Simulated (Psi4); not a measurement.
**SVWN5/cc-pVTZ run of CH4S (methanethiol)**

Aim: the vertical ionisation energy of CH4S (methanethiol) at SVWN5/cc-pVTZ, from 2 runs. 

The results are computed with Psi4 1.11.

1 further run of the same task is left out (set aside as unsound or not needed).

**What was measured.**

NIST CCCBDB quotes, for the gas: vertical ionisation energy 9.44 eV; dipole moment 1.52 D.

The results are compared with them further down.

### Step 1. Starting point

CH4S has 6 atoms, charge 0, and is taken as a singlet. As SMILES, `CS`. Geometry: relaxed at PBE0-D4/def2-TZVP.

Bond lengths: C1–S2 1.806 Å, C1–H3 1.089 Å, C1–H4 1.090 Å, C1–H5 1.089 Å, S2–H6 1.342 Å. Angles: C1–S2–H6 97.1°, S2–C1–H3 111.5°, S2–C1–H4 106.2°, S2–C1–H5 111.5°, H3–C1–H4 108.6°, H3–C1–H5 110.3°, H4–C1–H5 108.6°.

### Step 2. The energy at SVWN5/cc-pVTZ

Contents of calc.in:

```
memory 1600 MB

molecule system {
  C     -0.27350006    -0.53386653    -0.70885517
  S      1.06769526     0.07927401     2.36918744
  H     -2.23671764     0.07626935    -0.81260113
  H     -0.20681163    -2.57635811    -0.96738860
  H      0.82966536     0.35247172    -2.20374191
  H      0.81964981     2.60224736     2.32339937
  units bohr
  symmetry c1
  no_reorient
  no_com
}

set basis cc-pVTZ
set puream true
set e_convergence 1e-09
set d_convergence 1e-08
set scf_type pk
set dft_radial_points 99
set dft_spherical_points 590

E, wfn = energy("scf", dft_functional={"name": "SVWN5", "x_functionals": {"LDA_X": {}}, "c_functionals": {"LDA_C_VWN": {}}}, return_wfn=True)
oeprop(wfn, "LOWDIN_CHARGES", "QUADRUPOLE", "MAYER_INDICES")
```

Launch:

```console
$ psi4 -i calc.in -o calc.out -n 1
```

calc.out:

```text
Psi4 1.11 release

   => Loading Basis Set <=

    Name: CC-PVTZ
    Role: ORBITAL
    Keyword: BASIS

         ---------------------------------------------------------
                                   SCF
                              RKS Reference
                        1 Threads,   1525 MiB Core
         ---------------------------------------------------------

  ==> Geometry <==

    Molecular point group: c1
    Full point group: C1

    Geometry (in Bohr), charge = 0, multiplicity = 1:

       Center              X                  Y                   Z               Mass
    ------------   -----------------  -----------------  -----------------  -----------------
         C           -0.273500060000    -0.533866530000    -0.708855170000    12.000000000000
         S            1.067695260000     0.079274010000     2.369187440000    31.972071174400
         H           -2.236717640000     0.076269350000    -0.812601130000     1.007825032230
         H           -0.206811630000    -2.576358110000    -0.967388600000     1.007825032230
         H            0.829665360000     0.352471720000    -2.203741910000     1.007825032230
         H            0.819649810000     2.602247360000     2.323399370000     1.007825032230

  Running in c1 symmetry.

  Rotational constants: A =      2.82319  B =      0.24781  C =      0.23818 [cm^-1]
  Rotational constants: A =  84637.25160  B =   7429.06120  C =   7140.43200 [MHz]
  Nuclear repulsion =   56.535149735400488

  Charge       = 0
  Multiplicity = 1
  Electrons    = 26
  Nalpha       = 13
  Nbeta        = 13

  ==> Algorithm <==

  SCF Algorithm Type is PK.
  DIIS enabled.
  MOM disabled.
  Fractional occupation disabled.
  Guess Type is SAD.
  Energy threshold   = 1.00e-09
  Density threshold  = 1.00e-08
  Integral threshold = 1.00e-12

  ==> Primary Basis <==

  Basis Set: CC-PVTZ
    Blend: CC-PVTZ
    Number of shells: 46
    Number of basis functions: 120
    Number of Cartesian functions: 134
    Spherical Harmonics?: true
    Max angular momentum: 3

  ==> DFT Potential <==

   => LibXC <=

    Version 7.1.2

   => Composite Functional: SVWN5 <=

    Slater exchange
    Vosko, Wilk & Nusair (VWN5)

    Deriv               =              1
    GGA                 =          FALSE
    Meta                =          FALSE

    Exchange Hybrid     =          FALSE
    MP2 Hybrid          =          FALSE

   => Exchange Functionals <=

    1.0000         XC_LDA_X

   => Correlation Functionals <=

    1.0000     XC_LDA_C_VWN

   => LibXC Density Thresholds  <==

    XC_LDA_C_VWN:  1.00E-15
    XC_LDA_X:  1.00E-15

   => Molecular Quadrature <=

    Radial Scheme          =       TREUTLER
    Pruning Scheme         =           NONE
    Nuclear Scheme         =       TREUTLER

    Blocking Scheme        =         OCTREE
    BS radius alpha        =              1
    Pruning alpha          =              1
    Radial Points          =             99
    Spherical Points       =            590
    Total Points           =         332910
    Total Blocks           =           2425
    Max Points             =            256
    Max Functions          =            120
    Weights Tolerance      =       1.00E-15

  ==> Integral Setup <==

  Using in-core PK algorithm.
   Calculation information:
      Number of atoms:                   6
      Number of AO shells:              46
      Number of primitives:            118
      Number of atomic orbitals:       134
      Number of basis functions:       120

      Integral cutoff                 1.00e-12
      Number of threads:                 1

  Performing in-core PK
  Using 52714860 doubles for integral storage.
  We computed 583134 shell quartets total.
  Whereas there are 584821 unique shell quartets.

  ==> DiskJK: Disk-Based J/K Matrices <==

    J tasked:                  Yes
    K tasked:                   No
    wK tasked:                  No
    Memory [MiB]:             1029
    Schwarz Cutoff:          1E-12

  Cached 33.4% of DFT collocation blocks in 0.088 [GiB].

  Minimum eigenvalue in the overlap matrix is 1.7139149712E-03.
  Reciprocal condition number of the overlap matrix is 2.6117913299E-04.
    Using symmetric orthogonalization.

  ==> Pre-Iterations <==

  SCF Guess: Superposition of Atomic Densities via on-the-fly atomic UHF (no occupation information).

   -------------------------
    Irrep   Nso     Nmo
   -------------------------
     A        120     120
   -------------------------
    Total     120     120
   -------------------------

  ==> Iterations <==

                        Total Energy        Delta E     RMS |[F,P]|

   @RKS iter SAD:  -436.66486357337283   -4.36665e+02   0.00000e+00
   @RKS iter   1:  -436.62997536193342    3.48882e-02   6.96812e-03 DIIS/ADIIS
   @RKS iter   2:  -436.12845116104825    5.01524e-01   9.57569e-03 DIIS/ADIIS
   @RKS iter   3:  -436.94987383681644   -8.21423e-01   1.34932e-03 DIIS/ADIIS
   @RKS iter   4:  -436.96312266161084   -1.32488e-02   5.52647e-04 DIIS/ADIIS
   @RKS iter   5:  -436.96576112255383   -2.63846e-03   1.12096e-04 DIIS/ADIIS
   @RKS iter   6:  -436.96585731762866   -9.61951e-05   2.97454e-05 DIIS
   @RKS iter   7:  -436.96586374365222   -6.42602e-06   7.84172e-06 DIIS
   @RKS iter   8:  -436.96586423615014   -4.92498e-07   2.21571e-06 DIIS
   @RKS iter   9:  -436.96586428506140   -4.89113e-08   2.67871e-07 DIIS
   @RKS iter  10:  -436.96586428576626   -7.04858e-10   2.96989e-08 DIIS
   @RKS iter  11:  -436.96586428577370   -7.44649e-12   4.86788e-09 DIIS
  Energy and wave function converged.

  ==> Post-Iterations <==

   Electrons on quadrature grid:
      Ntotal   =   25.9999991223 ; deviation = -8.777e-07

    Orbital Energies [Eh]
    ---------------------

    Doubly Occupied:

       1A    -87.737764     2A     -9.809779     3A     -7.637785
       4A     -5.695690     5A     -5.691613     6A     -5.683822
       7A     -0.713460     8A     -0.582456     9A     -0.408970
      10A     -0.387058    11A     -0.355342    12A     -0.298235
      13A     -0.206106

    Virtual:

      14A     -0.018157    15A      0.012377    16A      0.049399
      17A      0.072846    18A      0.074935    19A      0.187891
      20A      0.199877    21A      0.207504    22A      0.217047
      23A      0.251048    24A      0.277522    25A      0.294699
      26A      0.325170    27A      0.353261    28A      0.362711
      29A      0.412057    30A      0.422108    31A      0.428687
      32A      0.434750    33A      0.553082    34A      0.628092
      35A      0.662988    36A      0.667631    37A      0.745653
      38A      0.788173    39A      0.836597    40A      0.842852
      41A      0.910580    42A      0.920310    43A      0.964620
      44A      1.007192    45A      1.021026    46A      1.096787
      47A      1.179576    48A      1.196779    49A      1.238571
      50A      1.249498    51A      1.263098    52A      1.451416
      53A      1.464525    54A      1.525020    55A      1.546653
      56A      1.560891    57A      1.580376    58A      1.659342
      59A      1.721140    60A      1.765582    61A      1.790472
      62A      1.834589    63A      1.875384    64A      1.911482
      65A      1.968335    66A      2.125784    67A      2.176298
      68A      2.205980    69A      2.256867    70A      2.348722
      71A      2.469539    72A      2.583602    73A      2.634236
      74A      2.655857    75A      2.714730    76A      2.839892
      77A      2.869511    78A      2.939905    79A      2.950010
      80A      2.957561    81A      2.992584    82A      3.210683
      83A      3.212667    84A      3.226885    85A      3.259149
      86A      3.320012    87A      3.323467    88A      3.368914
      89A      3.424157    90A      3.495286    91A      3.500277
      92A      3.556529    93A      3.645768    94A      3.675723
      95A      3.685645    96A      3.771310    97A      3.889369
      98A      3.896893    99A      3.921258   100A      3.962197
     101A      3.996618   102A      4.007814   103A      4.032648
     104A      4.043519   105A      4.180821   106A      4.256559
     107A      4.525162   108A      4.635162   109A      4.637507
     110A      4.831838   111A      4.938761   112A      4.969580
     113A      5.032290   114A      5.110889   115A      5.138526
     116A      5.153791   117A      5.526448   118A      5.698114
     119A      5.720458   120A     12.439142

    Final Occupation by Irrep:
              A
    DOCC [    13 ]
    NA   [    13 ]
    NB   [    13 ]

  @RKS Final Energy:  -436.96586428577370

   => Energetics <=

    Nuclear Repulsion Energy =             56.5351497354004877
    One-Electron Energy =                -715.6806731997621682
    Two-Electron Energy =                 252.9312667864112427
    DFT Exchange-Correlation Energy =     -30.7516076078233063
    Empirical Dispersion Energy =           0.0000000000000000
    VV10 Nonlocal Energy =                  0.0000000000000000
    Total Energy =                       -436.9658642857737050

Computation Completed

Properties will be evaluated at   0.000000,   0.000000,   0.000000 [a0]

Properties computed using the SCF density matrix

 Multipole Moments:

 ------------------------------------------------------------------------------------
     Multipole            Electronic (a.u.)      Nuclear  (a.u.)        Total (a.u.)
 ------------------------------------------------------------------------------------

 L = 1.  Multiply by 2.5417464519 to convert [e a0] to [Debye]
 Dipole X            :        -14.9074604           14.6479097           -0.2595507
 Dipole Y            :          1.6768974           -1.4801847            0.1967127
 Dipole Z            :        -32.5265840           31.9935358           -0.5330483
 Magnitude           :                                                    0.6246623

 ------------------------------------------------------------------------------------

	total time  =         11 seconds =       0.18 minutes

Properties will be evaluated at   0.000000,   0.000000,   0.000000 [a0]
OEProp: No title given, name of density matrix used for the following properties is 'SCF density'

 Multipole Moments:

 ------------------------------------------------------------------------------------
     Multipole            Electronic (a.u.)      Nuclear  (a.u.)        Total (a.u.)
 ------------------------------------------------------------------------------------

 L = 1.  Multiply by 2.5417464519 to convert [e a0] to [Debye]
 Dipole X            :        -14.9074604           14.6479097           -0.2595507
 Dipole Y            :          1.6768974           -1.4801847            0.1967127
 Dipole Z            :        -32.5265840           31.9935358           -0.5330483
 Magnitude           :                                                    0.6246623

 L = 2.  Multiply by 1.3450342976 to convert [e a0^2] to [Debye ang]
 Quadrupole XX       :        -42.0003312           25.0942317          -16.9060995
 Quadrupole XY       :         -4.7910177            5.0179159            0.2268982
 Quadrupole XZ       :        -43.8974512           43.7299868           -0.1674643
 Quadrupole YY       :        -29.4101892           15.3499965          -14.0601927
 Quadrupole YZ       :        -11.9292314           12.9753102            1.0460788
 Quadrupole ZZ       :       -121.6455689          104.6744643          -16.9711046
 Traceless XX        :         22.3516986          -23.2786658           -0.9269672
 Traceless YY        :         34.9418405          -33.0229010            1.9189396
 Traceless ZZ        :        -57.2935391           56.3015668           -0.9919723

 ------------------------------------------------------------------------------------
  Lowdin Charges: (a.u.)
   Center  Symbol    Alpha    Beta     Spin     Total
       1     C     3.04233  3.04233  0.00000 -0.08466
       2     S     7.83968  7.83968  0.00000  0.32063
       3     H     0.51766  0.51766  0.00000 -0.03531
       4     H     0.51260  0.51260  0.00000 -0.02520
       5     H     0.51766  0.51766  0.00000 -0.03531
       6     H     0.57007  0.57007  0.00000 -0.14015

  Total alpha = 13.00000, Total beta = 13.00000, Total charge = -0.00000

  Mayer Bond Indices:

  Irrep: 1 Size: 6 x 6

                 1                   2                   3                   4                   5

    1     0.00000000000000     1.03819367279260     0.95752658541837     0.95761492503898     0.95752641090275
    2     1.03819367279260     0.00000000000000     0.01331610516578     0.01368001741429     0.01331614615593
    3     0.95752658541837     0.01331610516578     0.00000000000000     0.00445648501763     0.00380328991143
    4     0.95761492503898     0.01368001741429     0.00445648501763     0.00000000000000     0.00445640163209
    5     0.95752641090275     0.01331614615593     0.00380328991143     0.00445640163209     0.00000000000000
    6     0.01374481381321     1.00438822041666    -0.00085648844886     0.00615902983464    -0.00085646020499

                 6

    1     0.01374481381321
    2     1.00438822041666
    3    -0.00085648844886
    4     0.00615902983464
    5    -0.00085646020499
    6     0.00000000000000

  Atomic Valences:

 #  #
 Irrep: 1
      1:    3.924606407965913
      2:    2.082894161945267
      3:    0.978245977064343
      4:    0.986366858937633
      5:    0.978245788397207
      6:    1.022579115410660

    Psi4 run time: 0:00:11.29
```

Wall time 12 s (1 thread of Intel Xeon 6975P-C (Granite Rapids), shared host); peak memory 0.92 GiB.

(Part 1 of 2 ends here.)
